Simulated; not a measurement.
# LiPH₂+ (quartet): one geometry, many settings, part 2 of 2

Gaussian basis; the settings change from run to run. The steps go on from the part before.

**6. CASSCF(3,9)/cc-pVDZ**

in.yaml reads:

```yaml
crystal:
  periodic: [false, false, false]
  atoms:
    - {symbol: P, position_ang: [0.000000, 0.027316, 0.488956]}
    - {symbol: Li, position_ang: [0.000000, -0.001113, -2.577448]}
    - {symbol: H, position_ang: [0.000000, 0.504297, 1.836882]}
    - {symbol: H, position_ang: [0.000000, -1.336050, 0.886751]}
basis:
  gaussian: {orbitals: cc-pVDZ}
total_charge: 1
magnetization: {spin_polarized: false, initial_magnetization: 3}
correlation: {active_space: {window: {electrons: 3, orbitals: 9}, states: [{multiplicity: 4, weights: [0.5, 1, 1, 1]}], root: 0}}
```

Launch:

```bash
dft run in.yaml --threads 1 --pin off --events-out ev --progress --plain --max-ram 2393MiB
```

Standard output:

```text
Functional definition: HF
  name "HF"
  cite "Fock, Z. Phys. 61, 126 (1930) doi:10.1007/BF01340294"
  parent pbe
  exchange = exact_x
  correlation = 0
779 factors; integrals over basis functions are off by at most 2.1e-7 eV
mean field evaluation 1: about -9494.2708 eV, gradient 7.6e0 eV
mean field evaluation 2: about -9494.3238 eV, gradient 7.7e0 eV
mean field evaluation 4: about -9495.1290 eV, gradient 1.1e0 eV
mean field evaluation 8: about -9495.1660 eV, gradient 1.3e-1 eV
mean field evaluation 16: about -9494.4161 eV, gradient 3.1e0 eV
mean field -9495.16698143 eV, -348.9409505122 hartree, gradient 4.9e-6 eV, S^2 3.750000; 2 other end points of the search recorded, 0 dependent functions left out
reference -9495.16698143 eV, -348.9409505122 hartree; 11, 8 occupied and 31, 34 virtual orbitals, 779 factors
state -9495.26930724 eV, -348.9447109165 hartree
state -9493.90091002 eV, -348.8944232459 hartree
state -9492.81512978 eV, -348.8545215583 hartree
state -9492.66033373 eV, -348.8488329082 hartree
Total energy: -9495.26930724 eV, -348.9447109165 hartree
```

Wall time 2.9 s (1 thread of Intel Xeon Platinum 8488C, shared host).

From the report: 84 determinants; active occupations (of the averaged states) 1.00, 1.00, 0.29, 0.29, 0.29, 0.14, 0.00, 0.00, 0.00.

**7. NEVPT4(SD)(5,6)/6-31G**

in.yaml: that of step 6 with these lines changed.

```diff
@@ -8,5 +8,5 @@
 basis:
-  gaussian: {orbitals: cc-pVDZ}
+  gaussian: {orbitals: 6-31G, point_charges: [{charge: 0.50, position_ang: [2.525, -0.115, 0.100]}]}
 total_charge: 1
 magnetization: {spin_polarized: false, initial_magnetization: 3}
-correlation: {active_space: {window: {electrons: 3, orbitals: 9}, states: [{multiplicity: 4, weights: [0.5, 1, 1, 1]}], root: 0}}
+correlation: {method: fic_nevpt4_sd, electrons: all, active_space: {window: {electrons: 5, orbitals: 6}}}
```

Same command.

Standard output:

```text
Functional definition: HF
  name "HF"
  cite "Fock, Z. Phys. 61, 126 (1930) doi:10.1007/BF01340294"
  parent pbe
  exchange = exact_x
  correlation = 0
330 factors; integrals over basis functions are off by at most 2.5e-4 eV
mean field evaluation 1: about -9490.4416 eV, gradient 6.0e0 eV
mean field evaluation 2: about -9490.5431 eV, gradient 6.1e0 eV
mean field evaluation 4: about -9491.0750 eV, gradient 5.9e-1 eV
mean field evaluation 8: about -9491.0901 eV, gradient 2.0e-1 eV
mean field evaluation 16: about -9491.0925 eV, gradient 2.7e-6 eV
mean field -9491.09248435 eV, -348.7912155064 hartree, gradient 2.7e-6 eV, S^2 3.750000; 2 other end points of the search recorded, 0 dependent functions left out
reference -9491.09248435 eV, -348.7912155064 hartree; 11, 8 occupied and 15, 18 virtual orbitals, 330 factors
state -9491.68922229 eV, -348.8131452211 hartree
state -9491.68922229 eV, -348.8131452211 hartree; corrected -9492.73654543 eV, -348.8516336367 hartree
Total energy: -9492.73654543 eV, -348.8516336367 hartree
```

Run time: 0.72 s. Hardware: 1 thread of Intel Xeon Platinum 8488C, shared host.

From the report: 90 determinants; active occupations 1.97, 1.00, 1.00, 1.00, 0.03, 0.00.

**8. HF/6-31G**

in.yaml reads:

```yaml
crystal:
  periodic: [false, false, false]
  atoms:
    - {symbol: P, position_ang: [0.000000, 0.027316, 0.488956]}
    - {symbol: Li, position_ang: [0.000000, -0.001113, -2.577448]}
    - {symbol: H, position_ang: [0.000000, 0.504297, 1.836882]}
    - {symbol: H, position_ang: [0.000000, -1.336050, 0.886751]}
basis:
  gaussian: {orbitals: 6-31G}
total_charge: 1
magnetization: {spin_polarized: false, initial_magnetization: 3}
hamiltonian: {xc: hf}
output: {orbitals: {seedname: orbitals}}
```

Launched as before.

Standard output:

```text
Functional definition: HF
  name "HF"
  cite "Fock, Z. Phys. 61, 126 (1930) doi:10.1007/BF01340294"
  parent pbe
  exchange = exact_x
  correlation = 0
330 factors; integrals over basis functions are off by at most 2.5e-4 eV
mean field evaluation 1: about -9492.6783 eV, gradient 6.0e0 eV
mean field evaluation 2: about -9492.7655 eV, gradient 6.2e0 eV
mean field evaluation 4: about -9493.3173 eV, gradient 5.4e-1 eV
mean field evaluation 8: about -9493.3287 eV, gradient 1.6e-1 eV
mean field evaluation 16: about -9492.4746 eV, gradient 3.3e0 eV
mean field evaluation 32: about -9492.0229 eV, gradient 1.6e0 eV
mean field evaluation 64: about -9493.1179 eV, gradient 1.7e0 eV
mean field -9493.32990131 eV, -348.8734390630 hartree, gradient 2.3e-5 eV, S^2 3.750000; 0 other end points of the search recorded, 0 dependent functions left out
reference -9493.32990131 eV, -348.8734390630 hartree; 11, 8 occupied and 15, 18 virtual orbitals, 330 factors
Total energy: -9493.32990131 eV, -348.8734390630 hartree
```

Wall time 0.18 s (1 thread of Intel Xeon Platinum 8488C, shared host).

**9. BCCD on UHF/6-31G**

in.yaml: that of step 8 with these lines changed.

```diff
@@ -10,4 +10,4 @@
 total_charge: 1
-magnetization: {spin_polarized: false, initial_magnetization: 3}
-hamiltonian: {xc: hf}
-output: {orbitals: {seedname: orbitals}}
+magnetization: {spin_polarized: true, initial_magnetization: 3}
+correlation: {method: bccd, electrons: all}
+scf: {lower_state_search: off}
```

Same command.

Standard output:

```text
Functional definition: HF
  name "HF"
  cite "Fock, Z. Phys. 61, 126 (1930) doi:10.1007/BF01340294"
  parent pbe
  exchange = exact_x
  correlation = 0
these checks for a lower state are left out or cut short: stability, starts, cluster_reference, orbital_swaps, neighbouring_geometries, increment
330 factors; integrals over basis functions are off by at most 2.5e-4 eV
mean field evaluation 1: about -9492.4730 eV, gradient 5.7e0 eV
mean field evaluation 2: about -9492.5740 eV, gradient 5.8e0 eV
mean field evaluation 4: about -9493.2838 eV, gradient 1.1e0 eV
mean field evaluation 8: about -9493.3566 eV, gradient 1.3e-1 eV
mean field evaluation 16: about -9493.3578 eV, gradient 2.7e-6 eV
mean field -9493.35776445 eV, -348.8744630145 hartree, gradient 3.3e-6 eV, S^2 3.754469; 0 other end points of the search recorded, 0 dependent functions left out
reference -9493.35776445 eV, -348.8744630145 hartree; 11, 8 occupied and 15, 18 virtual orbitals, 330 factors
second order -1.18451124 eV of doubles, -0.00000000 eV of singles
cycle   1  -1.47522084 eV  change   -2.9e-1 eV  update   4.8e-2
cycle   2  -1.63254832 eV  change   -1.6e-1 eV  update   2.2e-2
cycle   3  -1.64192028 eV  change   -9.4e-3 eV  update   7.1e-3
cycle   4  -1.64435040 eV  change   -2.4e-3 eV  update   2.8e-3
cycle   5  -1.64421919 eV  change    1.3e-4 eV  update   1.1e-3
cycle   6  -1.64417712 eV  change    4.2e-5 eV  update   4.9e-4
cycle   7  -1.64439576 eV  change   -2.2e-4 eV  update   2.4e-4
cycle   8  -1.64426600 eV  change    1.3e-4 eV  update   1.3e-4
cycle   9  -1.64425014 eV  change    1.6e-5 eV  update   6.7e-5
cycle  10  -1.64427501 eV  change   -2.5e-5 eV  update   2.6e-5
cycle  11  -1.64428414 eV  change   -9.1e-6 eV  update   1.0e-5
Total energy: -9495.00204859 eV, -348.9348893422 hartree
Checks for a lower state left out: stability, starts, cluster_reference, orbital_swaps, neighbouring_geometries, increment
```

It took 0.51 s on 1 thread of Intel Xeon Platinum 8488C, shared host.

From the report: ⟨S²⟩ of the determinant 3.754 (pure quartet: 3.75); correlation -1.6443 eV; largest double amplitude 0.04.

**10. MRCISD+Q(relaxed)(7,6)/6-31G***

in.yaml reads:

```yaml
crystal:
  periodic: [false, false, false]
  atoms:
    - {symbol: P, position_ang: [0.000000, 0.027316, 0.488956]}
    - {symbol: Li, position_ang: [0.000000, -0.001113, -2.577448]}
    - {symbol: H, position_ang: [0.000000, 0.504297, 1.836882]}
    - {symbol: H, position_ang: [0.000000, -1.336050, 0.886751]}
basis:
  gaussian: {orbitals: "6-31G*"}
total_charge: 1
magnetization: {spin_polarized: false, initial_magnetization: 3}
correlation: {method: fic_mrcisd_q_relaxed, electrons: outside_noble_gas, active_space: {window: {electrons: 7, orbitals: 6}}}
scf: {lower_state_search: full}
```

Same command.

Standard output:

```text
Functional definition: HF
  name "HF"
  cite "Fock, Z. Phys. 61, 126 (1930) doi:10.1007/BF01340294"
  parent pbe
  exchange = exact_x
  correlation = 0
370 factors; integrals over basis functions are off by at most 9.4e-4 eV
mean field evaluation 1: about -9493.7345 eV, gradient 7.7e0 eV
mean field evaluation 2: about -9493.7739 eV, gradient 7.7e0 eV
mean field evaluation 4: about -9494.4491 eV, gradient 8.7e-1 eV
mean field evaluation 8: about -9494.4633 eV, gradient 2.7e-1 eV
mean field evaluation 16: about -9494.3502 eV, gradient 1.5e0 eV
mean field evaluation 32: about -9491.1608 eV, gradient 2.2e1 eV
mean field evaluation 64: about -9478.1301 eV, gradient 3.2e1 eV
mean field evaluation 96: about -9465.1566 eV, gradient 3.3e1 eV
mean field -9494.46655827 eV, -348.9152104358 hartree, gradient 3.2e-6 eV, S^2 3.750000; 7 other end points of the search recorded, 0 dependent functions left out
reference -9494.46655827 eV, -348.9152104358 hartree; 11, 8 occupied and 27, 30 virtual orbitals, 370 factors
state -9494.97177777 eV, -348.9337769101 hartree
contracted CI cycle   1: correlation -0.00000000 eV, -0.0000000000 hartree, residual 1.04e1 eV
contracted CI cycle   2: correlation -1.96743162 eV, -0.0723017786 hartree, residual 2.21e0 eV
contracted CI cycle   3: correlation -2.06961406 eV, -0.0760569138 hartree, residual 8.57e-1 eV
contracted CI cycle   4: correlation -2.08614161 eV, -0.0766642902 hartree, residual 3.46e-1 eV
contracted CI cycle   5: correlation -2.08925371 eV, -0.0767786578 hartree, residual 1.49e-1 eV
contracted CI cycle   6: correlation -2.09001624 eV, -0.0768066801 hartree, residual 9.44e-2 eV
contracted CI cycle   7: correlation -2.09028659 eV, -0.0768166152 hartree, residual 5.94e-2 eV
contracted CI cycle   8: correlation -2.09037597 eV, -0.0768198998 hartree, residual 3.01e-2 eV
contracted CI cycle   9: correlation -2.09039969 eV, -0.0768207716 hartree, residual 1.31e-2 eV
contracted CI cycle  10: correlation -2.09040384 eV, -0.0768209243 hartree, residual 5.81e-3 eV
contracted CI cycle  11: correlation -2.09040463 eV, -0.0768209532 hartree, residual 2.64e-3 eV
contracted CI cycle  12: correlation -2.09040480 eV, -0.0768209594 hartree, residual 1.09e-3 eV
state -9494.97177777 eV, -348.9337769101 hartree; corrected -9497.16464553 eV, -349.0143633139 hartree
Total energy: -9497.16464553 eV, -349.0143633139 hartree
```

Run time: 1.1 s. Hardware: 1 thread of Intel Xeon Platinum 8488C, shared host.

From the report: 55 determinants; active occupations 2.00, 1.97, 1.00, 1.00, 1.00, 0.03.

**11. The runs in one table**

Where basis and cores are those of an earlier FCI/6-31G run (-9494.9335 eV), and the state is the same kind, the miss against it is given.

| level | correlated | functions | energy (eV) | from FCI (meV) | time |
| --- | --- | --- | --- | --- | --- |
| NEVPT2(7,5)/6-31G (mean of several states) | outside noble gas | 26 | -9492.8118 |  | 0.45 s |
| HF/def2-SVP |  | 37 | -9492.0219 |  | 0.18 s |
| BCCD on ROHF/6-31G* | outside noble gas | 38 | -9497.0807 |  | 1.7 s |
| CCSDT/6-31G (beside a point charge, on B3LYP orbitals) | outside noble gas | 26 | -9491.7004 |  | 1.3 s |
| CASSCF(3,9)/cc-pVDZ (lowest root of an average) |  | 42 | -9495.2693 |  | 2.9 s |
| NEVPT4(SD)(5,6)/6-31G (beside a point charge) | all | 26 | -9492.7365 |  | 0.72 s |
| HF/6-31G |  | 26 | -9493.3299 | 1603.6 | 0.18 s |
| BCCD on UHF/6-31G | all | 26 | -9495.0020 |  | 0.51 s |
| MRCISD+Q(relaxed)(7,6)/6-31G* | outside noble gas | 38 | -9497.1646 |  | 1.1 s |

**12. What came out**

The summary covers parts 1 to 2.

```
quantity                                                   value
    runs                                                       9
quickest                                     HF/def2-SVP, 0.18 s
 slowest  CASSCF(3,9)/cc-pVDZ (lowest root of an average), 2.9 s
```

Total energies in different bases, with other cores or another treatment of relativity can't be set against each other. CASSCF(3,9)/cc-pVDZ (lowest root of an average) took 16 times as long as HF/def2-SVP; the jobs differ in more than the method. Hartree-Fock, CASSCF and CASCI lack dynamic correlation by design.
